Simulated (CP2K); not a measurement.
# SiO (SMILES O=[Si]): revPBE-D3(BJ)/TZV2P-MOLOPT-PBE-GTH (core potential)

Aim: the vertical singlet–triplet gap of SiO at revPBE-D3(BJ)/TZV2P-MOLOPT-PBE-GTH (core potential), from 2 runs. 

Program for the calculation: CP2K 2026.2.

2 further runs of the same task are left out: 1 that didn't finish, 1 set aside as unsound or not needed.

**What is known from experiment.**

The adiabatic ionisation energy of gaseous SiO is estimated as $11.59 \pm 0.01$ eV from 1+1 REMPI of a laser-ablated plume in a Paul trap, allowing for a lowering of the threshold by the trap field of at most about 17 meV [1]. An earlier photoelectron value, quoted in the same work, is $11.61 \pm 0.01$ eV [1]. The two agree within their uncertainties, though the photoelectron value is reported to disagree with an earlier fit to a Rydberg series [1].

The $A\,^1\Pi \leftarrow X\,^1\Sigma^+$ absorption of SiO in solid neon is a vibrational progression that starts at about 235 nm at 6 K [2] and extends to shorter wavelengths. A very weak progression from laser-vaporised $\mathrm{Mg_2SiO_4}$, also in neon, originates at 234 nm at 6.3 K [3]. In the gas, REMPI places the (5,0) band at 213.977 nm and the (6,0) band at 210.47 nm [1]. These are origins and single vibronic bands, not vertical excitation energies.

The Si–O stretching fundamental in solid neon lies at 1228 $\mathrm{cm^{-1}}$ at 6.3 K [3]; a second study, at 6.5 K, finds 1228.5 $\mathrm{cm^{-1}}$ in one experiment and 1228.0 $\mathrm{cm^{-1}}$ in the others [4]. Anharmonicity puts the harmonic wavenumber of the free molecule roughly 12 $\mathrm{cm^{-1}}$ above its fundamental.

Sources

[1] "IP determination and 1+1 REMPI spectrum of SiO at 210-220 nm with implications for SiO$^{+}$ ion trap loading" (2017, arXiv:1710.08905)
[2] "Formation of silicon oxide grains at low temperature" (2013, arXiv:1312.5517)
[3] "Cold condensation of dust in the ISM" (2015, arXiv:1502.00388)
[4] "Separate silicate and carbonaceous solids formed from mixed atomic and molecular species diffusing in neon ice" (2020, arXiv:2002.10728)

The runs below aren't set against these values.

## 1. The molecule

The species is SiO (2 atoms), meant as a singlet with charge 0. SMILES: `O=[Si]`. The shape is that of a PBE0-D4/def2-TZVP optimisation.

Bond lengths: O1–Si2 1.509 Å.

## 2. The energy at revPBE-D3(BJ)/TZV2P-MOLOPT-PBE-GTH (core potential)

Contents of job.inp:

```
&GLOBAL
   PROJECT job
   RUN_TYPE ENERGY
   PRINT_LEVEL MEDIUM
&END

&FORCE_EVAL
   METHOD Quickstep
   &DFT
      BASIS_SET_FILE_NAME BASIS_MOLOPT_UZH
      POTENTIAL_FILE_NAME POTENTIAL_UZH
      CHARGE 0
      MULTIPLICITY 1
      # Quickstep
      &QS
         METHOD GPW
         EPS_DEFAULT 1.0E-10
      &END
      # plane-wave cutoff in Ry
      &MGRID
         CUTOFF 400
         REL_CUTOFF 50
         NGRIDS 4
      &END
      # no periodic images
      &POISSON
         PERIODIC NONE
         POISSON_SOLVER MULTIPOLE
      &END
      # self-consistent field
      &SCF
         SCF_GUESS ATOMIC
         EPS_SCF 1.0E-06
         MAX_SCF 80
         ADDED_MOS 3
         &DIAGONALIZATION
            ALGORITHM STANDARD
         &END
         &MIXING
            METHOD BROYDEN_MIXING
            ALPHA 0.2
            NBUFFER 8
         &END
      &END
      # exchange and correlation
      &XC
         &XC_FUNCTIONAL
            &PBE
               PARAMETRIZATION REVPBE
            &END
         &END
         &VDW_POTENTIAL
            POTENTIAL_TYPE PAIR_POTENTIAL
            &PAIR_POTENTIAL
               TYPE DFTD3(BJ)
               PARAMETER_FILE_NAME dftd3.dat
               REFERENCE_FUNCTIONAL revPBE
               R_CUTOFF 15
            &END
         &END
      &END
      &PRINT
         &MOMENTS
            PERIODIC F
            REFERENCE COM
            MAX_MOMENT 1
         &END
         &MO ON
            ENERGIES T
            OCCUPATION_NUMBERS T
            NDIGITS 6
            &EACH
               QS_SCF 0
            &END
            ADD_LAST NUMERIC
         &END
         &HIRSHFELD OFF
         &END
      &END
   &END
   # structure
   &SUBSYS
      &CELL
         ABC [angstrom] 8.3 7.5 7.6
         PERIODIC NONE
      &END
      &COORD
         O      3.509300     3.981500     3.476000
         Si     4.790700     3.518500     4.124000
      &END
      &KIND O
         BASIS_SET TZV2P-MOLOPT-PBE-GTH-q6
         POTENTIAL GTH-PBE-q6
      &END
      &KIND Si
         BASIS_SET TZV2P-MOLOPT-PBE-GTH-q4
         POTENTIAL GTH-PBE-q4
      &END
   &END
&END
```

Started as:

```sh
OMP_NUM_THREADS=1 cp2k.psmp -i job.inp > job.out 2>&1
```

The program printed:

```text
CP2K| version string:                                       CP2K version 2026.2
[...]
 GLOBAL| Method name                                                        CP2K
[...]
 GLOBAL| Run type                                                         ENERGY
[...]
 DFT| Spin restricted Kohn-Sham (RKS) calculation                            RKS
 DFT| Multiplicity                                                             1
[...]
 DFT| Charge                                                                   0
[...]
 FUNCTIONAL| PBE:
[...]
 QS| Method:                                                                 GPW
[...]
 QS| Density cutoff [a.u.]:                                                200.0
[...]
 QS| Relative density cutoff [a.u.]:                                        25.0
[...]
                             - Atoms:                                          2
[...]
                             - Spherical basis functions:                     58
[...]
 Number of electrons:                                                         10
[...]
     1 NoMix/Diag. 0.20E+00    0.5     0.27890325       -19.7597003247 -1.98E+01
[...]
    18 Broy./Diag. 0.20E+00    0.7     0.00000081       -19.9611476896 -1.71E-06
  *** SCF run converged in    18 steps ***
[...]
  Overlap energy of the core charge distribution:               0.00000012421679
  Self energy of the core charge distribution:                -51.80006510457203
  Core Hamiltonian energy:                                     13.90423983486468
  Hartree energy:                                              22.55999207463270
  Exchange-correlation energy:                                 -4.62365109499157
  Dispersion energy:                                           -0.00166352376382
  Total energy:                                               -19.96114768961325
[...]
                     Mulliken Population Analysis
 #  Atom  Element  Kind  Atomic population                           Net charge
       1     O        1          6.526804                             -0.526804
       2     Si       2          3.473196                              0.526804
 # Total charge                             10.000000                 -0.000000
[...]
  Dipole moment [Debye]
    X=  0.2385858E+01 Y= -0.8695603E+00 Z=  0.1215912E+01  Total=      2.8154742
 ENERGY| Total FORCE_EVAL ( QS ) energy [hartree]            -19.961147689613249
[...]
```

Wall time 12 s (1 thread of Arm Neoverse V1, shared host); peak memory 0.76 GiB.

## 3. The triplet at the same level

Contents of run.inp:

```
&FORCE_EVAL
  METHOD Quickstep
  &DFT
    BASIS_SET_FILE_NAME BASIS_MOLOPT_UZH
    POTENTIAL_FILE_NAME POTENTIAL_UZH
    CHARGE 0
    MULTIPLICITY 3
    SPIN_POLARIZED T
    &QS
      METHOD GPW
      EPS_DEFAULT 1.0E-10
    &END QS
    &MGRID
      CUTOFF 400
      REL_CUTOFF 50
      NGRIDS 4
    &END MGRID
    &POISSON
      PERIODIC NONE
      POISSON_SOLVER MULTIPOLE
    &END POISSON
    &SCF
      SCF_GUESS ATOMIC
      EPS_SCF 1.0E-06
      MAX_SCF 40
      &OT ON
        MINIMIZER CG
        PRECONDITIONER FULL_SINGLE_INVERSE
      &END OT
      &OUTER_SCF
        EPS_SCF 1.0E-06
        MAX_SCF 10
      &END OUTER_SCF
    &END SCF
    &XC
      &XC_FUNCTIONAL
        &PBE
          PARAMETRIZATION REVPBE
        &END PBE
      &END XC_FUNCTIONAL
      &VDW_POTENTIAL
        POTENTIAL_TYPE PAIR_POTENTIAL
        &PAIR_POTENTIAL
          TYPE DFTD3(BJ)
          PARAMETER_FILE_NAME dftd3.dat
          REFERENCE_FUNCTIONAL revPBE
          R_CUTOFF 15
        &END PAIR_POTENTIAL
      &END VDW_POTENTIAL
    &END XC
    &PRINT
      &MOMENTS
        PERIODIC F
        REFERENCE COM
        MAX_MOMENT 1
      &END MOMENTS
      &MO_CUBES
        NLUMO 3
        NHOMO -1
        WRITE_CUBE F
      &END MO_CUBES
      &HIRSHFELD OFF
      &END HIRSHFELD
    &END PRINT
  &END DFT
  &SUBSYS
    &CELL
      ABC [angstrom] 8.3 7.5 7.6
      PERIODIC NONE
    &END CELL
    &COORD
      O     -0.640700     0.231500    -0.324000
      Si     0.640700    -0.231500     0.324000
    &END COORD
    &TOPOLOGY
      &CENTER_COORDINATES
      &END CENTER_COORDINATES
    &END TOPOLOGY
    &KIND O
      BASIS_SET TZV2P-MOLOPT-PBE-GTH-q6
      POTENTIAL GTH-PBE-q6
    &END KIND
    &KIND Si
      BASIS_SET TZV2P-MOLOPT-PBE-GTH-q4
      POTENTIAL GTH-PBE-q4
    &END KIND
  &END SUBSYS
&END FORCE_EVAL
&GLOBAL
  PROJECT run
  RUN_TYPE ENERGY
  PRINT_LEVEL MEDIUM
&END GLOBAL
```

Started as:

```sh
OMP_NUM_THREADS=1 cp2k.psmp run.inp > run.out
```

The program printed:

```text
CP2K| version string:                                       CP2K version 2026.2
[...]
 GLOBAL| Method name                                                        CP2K
[...]
 GLOBAL| Run type                                                         ENERGY
[...]
 DFT| Spin unrestricted (spin-polarized) Kohn-Sham calculation               UKS
 DFT| Multiplicity                                                             3
[...]
 DFT| Charge                                                                   0
[...]
 FUNCTIONAL| PBE:
[...]
 QS| Method:                                                                 GPW
[...]
 QS| Density cutoff [a.u.]:                                                200.0
[...]
 QS| Relative density cutoff [a.u.]:                                        25.0
[...]
                             - Atoms:                                          2
[...]
                             - Spherical basis functions:                     58
[...]
 Number of electrons:                                                          6
[...]
     1 OT CG       0.80E-01    0.9     0.09968165       -18.7392202488 -1.87E+01
[...]
    18 OT CG       0.25E+00    0.9     0.00000095       -19.8170844034 -7.63E-11
  *** SCF run converged in    18 steps ***
[...]
  Overlap energy of the core charge distribution:               0.00000012421679
  Self energy of the core charge distribution:                -51.80006510457203
  Core Hamiltonian energy:                                     13.99128924294240
  Hartree energy:                                              22.62981576958700
  Exchange-correlation energy:                                 -4.63646091182473
  Dispersion energy:                                           -0.00166352376382
  Total energy:                                               -19.81708440341438
[...]
                     Mulliken Population Analysis
 #  Atom  Element  Kind  Atomic population (alpha,beta) Net charge  Spin moment
       1     O        1         3.411713     2.974934    -0.386647     0.436779
       2     Si       2         2.588287     1.025066     0.386647     1.563221
 # Total charge and spin        6.000000     4.000000    -0.000000     2.000000
[...]
  Dipole moment [Debye]
    X=  0.2091168E+01 Y= -0.7710039E+00 Z=  0.1076746E+01  Total=      2.4752401
[...]
 HOMO - LUMO gap [eV] :    1.153047
 ENERGY| Total FORCE_EVAL ( QS ) energy [hartree]            -19.817084403414380
[...]
```

Run time: 2.4 min. Hardware: 1 thread of Arm Neoverse V1, shared host; peak memory 0.57 GiB.

## 4. Outcome

At revPBE-D3(BJ)/TZV2P-MOLOPT-PBE-GTH (core potential):

| quantity | value |
| --- | --- |
| singlet: total energy | -19.96115 Eh |
| singlet: dipole moment | 2.82 D |
| singlet: HOMO energy | -7.33 eV |
| singlet: LUMO energy | -2.67 eV |
| singlet: HOMO–LUMO gap | 4.66 eV |
| singlet: dispersion energy | -4.37 kJ/mol |
| triplet: total energy | -19.81708 Eh |
| triplet: dipole moment | 2.48 D |
| triplet: HOMO energy (highest over α and β) | -3.65 eV |
| triplet: dispersion energy | -4.37 kJ/mol |
| triplet: ⟨S²⟩ | 2.007 |
| vertical energy of the triplet above the singlet | 3.920 eV |

What this shows: At this shape the triplet lies 3.92 eV (378 kJ/mol) above the singlet.
